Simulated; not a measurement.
# BH2− (singlet): correlated methods under varied settings at distance B1–H2 = 1.547 Å

Aim: run BH2− (singlet) at one geometry under a spread of methods and options, and see what each costs and gives.

The runs use an electronic-structure code, Gaussian basis; the settings change from run to run.

16 further runs of the same task are left out: 2 for a known fault of the program, 13 that didn't finish, 1 set aside as unsound or not needed.

**1. The system**

The geometry derives from a PBE0/def2-TZVPD stationary point (not a proven minimum). One bond is set to the value named and the two fragments are kept rigid.

3 atoms, charge -1, spin multiplicity 1.

Atoms are counted from 1 here; the program's logs count them from 0.

Bond lengths: B1–H3 1.247 Å.

**2. MRCISD+Q(relaxed)(4,2)/6-31G***

Input file in.yaml:

```yaml
crystal:
  periodic: [false, false, false]
  atoms:
    - {symbol: B, position_ang: [0.000000, -0.138201, 0.018311]}
    - {symbol: H, position_ang: [0.000000, 0.835537, -1.183788]}
    - {symbol: H, position_ang: [0.000000, 0.646781, 0.987387]}
basis:
  gaussian: {orbitals: "6-31G*", fitting: {mean_field: def2-universal-jkfit}}
total_charge: -1
correlation: {method: fic_mrcisd_q_relaxed, electrons: outside_noble_gas, active_space: {window: {electrons: 4, orbitals: 2}}}
```

Launch:

```sh
$ dft run in.yaml --threads 1 --pin off --events-out ev --progress --plain --max-ram 2393MiB
```

The program printed, shortened:

```text
Functional definition: HF
  name "HF"
  cite "Fock, Z. Phys. 61, 126 (1930) doi:10.1007/BF01340294"
  parent pbe
[...]
111 factors; integrals over basis functions are off by at most 1.2e-1 eV
[...]
mean field -698.16853894 eV, -25.6572205704 hartree, gradient 8.1e-7 eV, S^2 0.000000; 0 other end points of the search recorded, 0 dependent functions left out; unrestricted orbitals would lower it
reference -698.16853894 eV, -25.6572205704 hartree; 4, 4 occupied and 15, 15 virtual orbitals, 111 factors
state -698.16853894 eV, -25.6572205704 hartree
contracted CI cycle   1: correlation 0.00000000 eV, 0.0000000000 hartree, residual 1.15e1 eV
contracted CI cycle   2: correlation -2.40314044 eV, -0.0883137821 hartree, residual 2.45e0 eV
contracted CI cycle   3: correlation -2.55730512 eV, -0.0939792299 hartree, residual 9.52e-1 eV
contracted CI cycle   4: correlation -2.58774511 eV, -0.0950978788 hartree, residual 4.47e-1 eV
contracted CI cycle   5: correlation -2.59576830 eV, -0.0953927255 hartree, residual 2.42e-1 eV
contracted CI cycle   6: correlation -2.59767851 eV, -0.0954629243 hartree, residual 9.49e-2 eV
contracted CI cycle   7: correlation -2.59791187 eV, -0.0954715003 hartree, residual 3.53e-2 eV
contracted CI cycle   8: correlation -2.59794528 eV, -0.0954727283 hartree, residual 1.30e-2 eV
contracted CI cycle   9: correlation -2.59794934 eV, -0.0954728775 hartree, residual 4.05e-3 eV
contracted CI cycle  10: correlation -2.59794971 eV, -0.0954728907 hartree, residual 1.28e-3 eV
contracted CI cycle  11: correlation -2.59794974 eV, -0.0954728922 hartree, residual 4.68e-4 eV
state -698.16853894 eV, -25.6572205704 hartree; corrected -700.97394024 eV, -25.7603171666 hartree
WARN: 2 active orbitals are nearly empty or full. The corrections depend on them more than the energy does, and are more stable in an active space without them
Total energy: -700.97394024 eV, -25.7603171666 hartree
```

Run time: 0.21 s. Hardware: 1 thread of Arm Neoverse V1, shared host.

From the report: 1 determinant; active occupations 2.00, 2.00. The report marks this result as in doubt.

**3. CASCI(4,7)/6-31G**

Input file in.yaml:

```yaml
crystal:
  periodic: [false, false, false]
  atoms:
    - {symbol: B, position_ang: [0.000000, -0.138201, 0.018311]}
    - {symbol: H, position_ang: [0.000000, 0.835537, -1.183788]}
    - {symbol: H, position_ang: [0.000000, 0.646781, 0.987387]}
basis:
  gaussian: {orbitals: 6-31G}
total_charge: -1
correlation: {active_space: {window: {electrons: 4, orbitals: 7}, fixed_orbitals: true}}
```

Launched as before.

The program printed:

```text
Functional definition: HF
  name "HF"
  cite "Fock, Z. Phys. 61, 126 (1930) doi:10.1007/BF01340294"
  parent pbe
  exchange = exact_x
  correlation = 0
190 factors; integrals over basis functions are off by at most 3.0e-4 eV
mean field evaluation 1: about -697.3226 eV, gradient 9.6e0 eV
mean field evaluation 2: about -697.3216 eV, gradient 9.6e0 eV
mean field evaluation 4: about -697.8871 eV, gradient 9.5e-1 eV
mean field evaluation 8: about -697.8986 eV, gradient 1.1e-3 eV
mean field -697.89856501 eV, -25.6472992117 hartree, gradient 1.7e-6 eV, S^2 0.000000; 0 other end points of the search recorded, 0 dependent functions left out
reference -697.89856501 eV, -25.6472992117 hartree; 4, 4 occupied and 9, 9 virtual orbitals, 190 factors
state -698.56506320 eV, -25.6717925680 hartree
Total energy: -698.56506320 eV, -25.6717925680 hartree
```

Run time: 0.06 s. Hardware: 1 thread of Arm Neoverse V1, shared host.

From the report: 221 determinants; active occupations 1.98, 1.88, 0.10, 0.03, 0.01, 0.00, 0.00.

**4. NEVPT2(2,4)/6-31++G****

in.yaml, as its differences from that of step 3:

```diff
@@ -7,4 +7,6 @@
 basis:
-  gaussian: {orbitals: 6-31G}
+  gaussian: {orbitals: "6-31++G**"}
 total_charge: -1
-correlation: {active_space: {window: {electrons: 4, orbitals: 7}, fixed_orbitals: true}}
+correlation: {method: sc_nevpt2, electrons: all, active_space: {window: {electrons: 2, orbitals: 4}}}
+scf: {lower_state_search: light}
+output: {forces: true}
```

Launched as before.

The program printed, shortened:

```text
Functional definition: HF
  name "HF"
  cite "Fock, Z. Phys. 61, 126 (1930) doi:10.1007/BF01340294"
  parent pbe
[...]
281 factors; integrals over basis functions are off by at most 8.6e-4 eV
[...]
mean field -699.19424694 eV, -25.6949146441 hartree, gradient 2.3e-6 eV, S^2 0.000000; 3 other end points of the search recorded, 0 dependent functions left out; unrestricted orbitals would lower it
reference -699.19424694 eV, -25.6949146441 hartree; 4, 4 occupied and 27, 27 virtual orbitals, 281 factors
state -700.03753824 eV, -25.7259050279 hartree
state -700.03753824 eV, -25.7259050279 hartree; corrected -702.05973943 eV, -25.8002195510 hartree
state -699.89011409 eV, -25.7204872904 hartree
state -699.89011409 eV, -25.7204872904 hartree; corrected -701.85358760 eV, -25.7926436109 hartree
state -700.03753824 eV, -25.7259050279 hartree; corrected -702.05973943 eV, -25.8002195510 hartree
the orbitals are reached from a further start. From the first start the search ends at -699.89010548 eV, -25.7204869740 hartree
[...]
Total energy: -702.05973943 eV, -25.8002195510 hartree
Atom 0 at     0.000000    -0.138201     0.018311 Å, force     0.000000     1.635663    -1.832698 eV/Å
Atom 1 at     0.000000     0.835537    -1.183788 Å, force    -0.000000    -1.575779     2.106290 eV/Å
Atom 2 at     0.000000     0.646781     0.987387 Å, force    -0.000000    -0.059884    -0.273592 eV/Å
Dipole moment:    -0.000000     0.579761     0.194116 e Å
```

Run time: 0.48 s. Hardware: 1 thread of Arm Neoverse V1, shared host.

From the report: 10 determinants; active occupations 1.89, 0.06, 0.03, 0.01.

**5. CCSD(T)/def2-SVP**

Input file in.yaml:

```yaml
crystal:
  periodic: [false, false, false]
  atoms:
    - {symbol: B, position_ang: [0.000000, -0.138201, 0.018311]}
    - {symbol: H, position_ang: [0.000000, 0.835537, -1.183788]}
    - {symbol: H, position_ang: [0.000000, 0.646781, 0.987387]}
basis:
  gaussian: {orbitals: def2-SVP, fitting: {mean_field: def2-universal-jkfit}}
total_charge: -1
magnetization: {spin_polarized: true, initial_magnetization: 0}
hamiltonian: {xc: {name: B3LYP}}
correlation: {method: ccsd_t, electrons: all}
```

The command is unchanged.

The program printed, shortened:

```text
Functional definition: B3LYP
  name "B3LYP"
  cite "Stephens, Devlin, Chabalowski & Frisch, J. Phys. Chem. 98, 11623 (1994) doi:10.1021/j100096a001"
  cite "Becke, Phys. Rev. A 38, 3098 (1988) doi:10.1103/PhysRevA.38.3098"
  cite "Lee, Yang & Parr, Phys. Rev. B 37, 785 (1988) doi:10.1103/PhysRevB.37.785"
  cite "Vosko, Wilk & Nusair, Can. J. Phys. 58, 1200 (1980) doi:10.1139/p80-159"
[...]
111 factors; integrals over basis functions are off by at most 4.8e-1 eV
[...]
mean field -704.53650431 eV, -25.8912389815 hartree, gradient 3.0e-6 eV, S^2 0.463502; 4 other end points of the search recorded, 0 dependent functions left out
reference -698.45741340 eV, -25.6678365111 hartree; 4, 4 occupied and 20, 20 virtual orbitals, 111 factors
second order -2.40204761 eV of doubles, -0.08876522 eV of singles
cycle   1  -2.88622598 eV  change   -4.0e-1 eV  update   5.1e-2
[...]
cycle  15  -3.07237505 eV  change   -4.2e-6 eV  update   4.6e-6
perturbative correction -0.07664179 eV, -0.0028165339 hartree
Total energy: -701.60643025 eV, -25.7835607457 hartree
```

It took 0.96 s on 1 thread of Arm Neoverse V1, shared host.

From the report: ⟨S²⟩ of the determinant 0.464 (pure singlet: 0.00); correlation -3.1490 eV; T1 0.049; largest double amplitude 0.11. The orbitals are Kohn-Sham ones, so correlation energy and T1 don't compare with those on Hartree-Fock orbitals.

**6. CCSDT(Q)/B on RHF/6-31++G****

Input file in.yaml:

```yaml
crystal:
  periodic: [false, false, false]
  atoms:
    - {symbol: B, position_ang: [0.000000, -0.138201, 0.018311]}
    - {symbol: H, position_ang: [0.000000, 0.835537, -1.183788]}
    - {symbol: H, position_ang: [0.000000, 0.646781, 0.987387]}
basis:
  gaussian: {orbitals: "6-31++G**"}
total_charge: -1
magnetization: {spin_polarized: false}
correlation: {method: ccsdt_q_b, electrons: outside_noble_gas}
scf: {lower_state_search: light}
```

Same command.

The program printed, shortened:

```text
Functional definition: HF
  name "HF"
  cite "Fock, Z. Phys. 61, 126 (1930) doi:10.1007/BF01340294"
  parent pbe
[...]
502 factors; integrals over basis functions are off by at most 1.6e-7 eV
[...]
mean field -699.19426364 eV, -25.6949152580 hartree, gradient 2.3e-6 eV, S^2 0.000000; 3 other end points of the search recorded, 0 dependent functions left out; unrestricted orbitals would lower it
[...]
determinant -699.19426364 eV, -25.6949152580 hartree, with singles and doubles -702.40355516 eV, -25.8128545457 hartree
determinant -695.61115380 eV, -25.5632384000 hartree, with singles and doubles -699.03821688 eV, -25.6891806452 hartree
1 core orbitals not correlated: weight in the atoms' cores, before any rotation towards them, 1.000 or more for the frozen orbitals, at most 0.000 for the correlated occupied ones
reference -699.19426364 eV, -25.6949152580 hartree; 3, 3 occupied and 27, 27 virtual orbitals, 502 factors
second order -2.54168171 eV of doubles, -0.00000000 eV of singles
cycle   1  -2.95884939 eV  change   -4.2e-1 eV  update   6.9e-2
[...]
cycle  16  -3.30993383 eV  change    2.6e-7 eV  update   6.6e-7
perturbative correction -0.00300441 eV, -0.0001104100 hartree
Total energy: -702.50720188 eV, -25.8166634925 hartree
```

Wall time 1.2 s (1 thread of Arm Neoverse V1, shared host).

From the report: correlation -3.3129 eV; T1 0.016; largest double amplitude 0.09.

**7. MRCISD+Q(2,2)/cc-pVDZ**

Input file in.yaml:

```yaml
crystal:
  periodic: [false, false, false]
  atoms:
    - {symbol: B, position_ang: [0.000000, -0.138201, 0.018311]}
    - {symbol: H, position_ang: [0.000000, 0.835537, -1.183788]}
    - {symbol: H, position_ang: [0.000000, 0.646781, 0.987387]}
basis:
  gaussian: {orbitals: cc-pVDZ}
total_charge: -1
correlation: {method: fic_mrcisd_q, electrons: valence, active_space: {window: {electrons: 2, orbitals: 2}}}
scf: {lower_state_search: off}
```

Same command.

The program printed, shortened:

```text
Functional definition: HF
  name "HF"
  cite "Fock, Z. Phys. 61, 126 (1930) doi:10.1007/BF01340294"
  parent pbe
[...]
221 factors; integrals over basis functions are off by at most 9.4e-4 eV
[...]
mean field -698.83535189 eV, -25.6817254943 hartree, gradient 1.4e-6 eV, S^2 0.000000; 0 other end points of the search recorded, 0 dependent functions left out
reference -698.83535189 eV, -25.6817254943 hartree; 4, 4 occupied and 20, 20 virtual orbitals, 221 factors
state -699.35020260 eV, -25.7006459091 hartree
contracted CI cycle   1: correlation 0.00000000 eV, 0.0000000000 hartree, residual 1.22e1 eV
contracted CI cycle   2: correlation -2.66627243 eV, -0.0979837047 hartree, residual 2.08e0 eV
contracted CI cycle   3: correlation -2.76821338 eV, -0.1017299652 hartree, residual 6.74e-1 eV
contracted CI cycle   4: correlation -2.77943815 eV, -0.1021424681 hartree, residual 2.29e-1 eV
contracted CI cycle   5: correlation -2.78074140 eV, -0.1021903616 hartree, residual 8.23e-2 eV
contracted CI cycle   6: correlation -2.78091561 eV, -0.1021967637 hartree, residual 3.23e-2 eV
contracted CI cycle   7: correlation -2.78094454 eV, -0.1021978267 hartree, residual 1.22e-2 eV
contracted CI cycle   8: correlation -2.78094841 eV, -0.1021979692 hartree, residual 4.61e-3 eV
contracted CI cycle   9: correlation -2.78094899 eV, -0.1021979903 hartree, residual 1.92e-3 eV
contracted CI cycle  10: correlation -2.78094908 eV, -0.1021979938 hartree, residual 7.35e-4 eV
state -699.35020260 eV, -25.7006459091 hartree; corrected -702.31159230 eV, -25.8094749730 hartree
Total energy: -702.31159230 eV, -25.8094749730 hartree
Checks for a lower state left out: stability, starts, cluster_reference, orbital_swaps, neighbouring_geometries, increment
```

Run time: 0.24 s. Hardware: 1 thread of Arm Neoverse V1, shared host.

From the report: 2 determinants; active occupations 1.90, 0.10.

**8. CCSD/def2-SVPD**

Input file in.yaml:

```yaml
crystal:
  periodic: [false, false, false]
  atoms:
    - {symbol: B, position_ang: [0.000000, -0.138201, 0.018311]}
    - {symbol: H, position_ang: [0.000000, 0.835537, -1.183788]}
    - {symbol: H, position_ang: [0.000000, 0.646781, 0.987387]}
basis:
  gaussian: {orbitals: def2-SVPD}
total_charge: -1
magnetization: {spin_polarized: true, initial_magnetization: 0}
hamiltonian: {xc: {name: PBE}}
correlation: {method: ccsd, electrons: valence}
```

Launched as before.

The program printed, shortened:

```text
Functional definition: PBE
  name "PBE"
  cite "Perdew, Burke & Ernzerhof, Phys. Rev. Lett. 77, 3865 (1996) doi:10.1103/PhysRevLett.77.3865"
  parent pbe
[...]
361 factors; integrals over basis functions are off by at most 1.0e-3 eV
[...]
mean field -703.17036933 eV, -25.8410344468 hartree, gradient 2.4e-6 eV, S^2 0.471240; 7 other end points of the search recorded, 0 dependent functions left out
1 core orbitals not correlated: weight in the atoms' cores, before any rotation towards them, 1.000 or more for the frozen orbitals, at most 0.000 for the correlated occupied ones
reference -698.49426987 eV, -25.6691909613 hartree; 3, 3 occupied and 32, 32 virtual orbitals, 361 factors
second order -2.65924025 eV of doubles, -0.14313874 eV of singles
cycle   1  -3.20405201 eV  change   -4.1e-1 eV  update   5.2e-2
[...]
cycle  17  -3.42394445 eV  change    1.4e-6 eV  update   1.8e-6
Total energy: -701.91821431 eV, -25.7950185988 hartree
```

It took 2 s on 1 thread of Arm Neoverse V1, shared host.

From the report: ⟨S²⟩ of the determinant 0.471 (pure singlet: 0.00); correlation -3.4239 eV; T1 0.083; largest double amplitude 0.10. The orbitals are Kohn-Sham ones, so correlation energy and T1 don't compare with those on Hartree-Fock orbitals.

**9. NEVPT2(4,3)/cc-pVDZ**

Input file in.yaml:

```yaml
crystal:
  periodic: [false, false, false]
  atoms:
    - {symbol: B, position_ang: [0.000000, -0.138201, 0.018311]}
    - {symbol: H, position_ang: [0.000000, 0.835537, -1.183788]}
    - {symbol: H, position_ang: [0.000000, 0.646781, 0.987387]}
basis:
  gaussian: {orbitals: cc-pVDZ}
total_charge: -1
correlation: {method: sc_nevpt2, electrons: outside_noble_gas, active_space: {window: {electrons: 4, orbitals: 3}, states: [{multiplicity: 1, weights: [1, 0.5, 1, 1]}]}}
output: {forces: true}
```

The command is unchanged.

The program printed, shortened:

```text
Functional definition: HF
  name "HF"
  cite "Fock, Z. Phys. 61, 126 (1930) doi:10.1007/BF01340294"
  parent pbe
[...]
427 factors; integrals over basis functions are off by at most 1.4e-7 eV
[...]
mean field -698.83535360 eV, -25.6817255571 hartree, gradient 1.4e-6 eV, S^2 0.000000; 0 other end points of the search recorded, 0 dependent functions left out; unrestricted orbitals would lower it
reference -698.83535360 eV, -25.6817255571 hartree; 4, 4 occupied and 20, 20 virtual orbitals, 427 factors
state -698.93800232 eV, -25.6854978281 hartree
state -697.06151103 eV, -25.6165380452 hartree
state -694.62781891 eV, -25.5271015094 hartree
state -693.45144092 eV, -25.4838704154 hartree
state -698.93800232 eV, -25.6854978281 hartree; corrected -701.36231592 eV, -25.7745897095 hartree
state -697.06151103 eV, -25.6165380452 hartree; corrected -699.77536180 eV, -25.7162702215 hartree
state -694.62781891 eV, -25.5271015094 hartree; corrected -697.39450254 eV, -25.6287752573 hartree
state -693.45144092 eV, -25.4838704154 hartree; corrected -696.48330746 eV, -25.5952894558 hartree
[...]
Total energy: -698.60794480 eV, -25.6733684381 hartree
Atom 0 at     0.000000    -0.138201     0.018311 Å, force     0.000000     1.029436    -1.743724 eV/Å
Atom 1 at     0.000000     0.835537    -1.183788 Å, force     0.000000    -1.216521     1.456300 eV/Å
Atom 2 at     0.000000     0.646781     0.987387 Å, force    -0.000000     0.187085     0.287425 eV/Å
Dipole moment:    -0.000000     0.310433     0.106819 e Å
```

Wall time 0.3 s (1 thread of Arm Neoverse V1, shared host).

From the report: 5 determinants; active occupations (of the averaged states) 1.71, 1.29, 1.00.

**10. BCCD on UHF/6-31++G****

Input file in.yaml:

```yaml
crystal:
  periodic: [false, false, false]
  atoms:
    - {symbol: B, position_ang: [0.000000, -0.138201, 0.018311]}
    - {symbol: H, position_ang: [0.000000, 0.835537, -1.183788]}
    - {symbol: H, position_ang: [0.000000, 0.646781, 0.987387]}
basis:
  gaussian: {orbitals: "6-31++G**"}
total_charge: -1
magnetization: {spin_polarized: true, initial_magnetization: 0}
correlation: {method: bccd, electrons: outside_noble_gas}
```

The command is unchanged.

The program printed, shortened:

```text
Functional definition: HF
  name "HF"
  cite "Fock, Z. Phys. 61, 126 (1930) doi:10.1007/BF01340294"
  parent pbe
[...]
281 factors; integrals over basis functions are off by at most 8.6e-4 eV
[...]
mean field -699.40092032 eV, -25.7025097508 hartree, gradient 2.5e-6 eV, S^2 0.595626; 16 other end points of the search recorded, 0 dependent functions left out
determinant -699.40092032 eV, -25.7025097508 hartree, with singles and doubles -702.32214291 eV, -25.8098627009 hartree
determinant -698.71272881 eV, -25.6772191793 hartree, with singles and doubles -701.70423659 eV, -25.7871550624 hartree
determinant -697.47366435 eV, -25.6316844002 hartree, with singles and doubles -700.04425723 eV, -25.7261519463 hartree
determinant -697.02763590 eV, -25.6152931572 hartree, with singles and doubles -699.51569723 eV, -25.7067277245 hartree
determinant -695.61113695 eV, -25.5632377808 hartree, with singles and doubles -699.04132951 eV, -25.6892950324 hartree
1 core orbitals not correlated: weight in the atoms' cores, before any rotation towards them, 1.000 or more for the frozen orbitals, at most 0.000 for the correlated occupied ones
reference -699.40092032 eV, -25.7025097508 hartree; 3, 3 occupied and 27, 27 virtual orbitals, 281 factors
second order -2.30655069 eV of doubles, -0.00000000 eV of singles
cycle   1  -2.93338669 eV  change   -1.2e-2 eV  update   1.2e-2
[...]
cycle  21  -2.97700805 eV  change   -3.5e-6 eV  update   1.7e-6
Total energy: -702.37792838 eV, -25.8119127789 hartree
```

Run time: 1.4 s. Hardware: 1 thread of Arm Neoverse V1, shared host.

From the report: ⟨S²⟩ of the determinant 0.596 (pure singlet: 0.00); correlation -2.9770 eV; largest double amplitude 0.09. The determinant is far from a pure spin state, so its energy mixes those of several spin states (harmless only where they are near-degenerate, as at dissociation).

**11. All runs side by side**

Where basis and cores are those of an earlier FCI/6-31++G** run (-702.5081 eV), and the state is the same kind, the miss against it is given. † marks a result that the program doubts.

| level | correlated | functions | energy (eV) | from FCI (meV) | time |
| --- | --- | --- | --- | --- | --- |
| MRCISD+Q(relaxed)(4,2)/6-31G* † | outside noble gas | 19 | -700.9739 |  | 0.21 s |
| CASCI(4,7)/6-31G |  | 13 | -698.5651 |  | 0.06 s |
| NEVPT2(2,4)/6-31++G** | all | 31 | -702.0597 |  | 0.48 s |
| CCSD(T)/def2-SVP (on B3LYP orbitals) | all | 24 | -701.6064 |  | 0.96 s |
| CCSDT(Q)/B on RHF/6-31++G** | outside noble gas | 31 | -702.5072 | 0.9 | 1.2 s |
| MRCISD+Q(2,2)/cc-pVDZ | valence | 24 | -702.3116 |  | 0.24 s |
| CCSD/def2-SVPD (on PBE orbitals) | valence | 36 | -701.9182 |  | 2 s |
| NEVPT2(4,3)/cc-pVDZ (mean of several states) | outside noble gas | 24 | -698.6079 |  | 0.3 s |
| BCCD on UHF/6-31++G** | outside noble gas | 31 | -702.3779 | 130.2 | 1.4 s |

**12. Outcome**

| quantity | value |
| --- | --- |
| runs | 9 |
| quickest | CASCI(4,7)/6-31G, 0.06 s |
| slowest | CCSD/def2-SVPD (on PBE orbitals), 2 s |

In words: Total energies in different bases, with other cores or another treatment of relativity can't be set against each other. CCSD/def2-SVPD (on PBE orbitals) took 33 times as long as CASCI(4,7)/6-31G; the jobs differ in more than the method. Among the correlated runs with a miss given, it spans +1 to +130 meV.
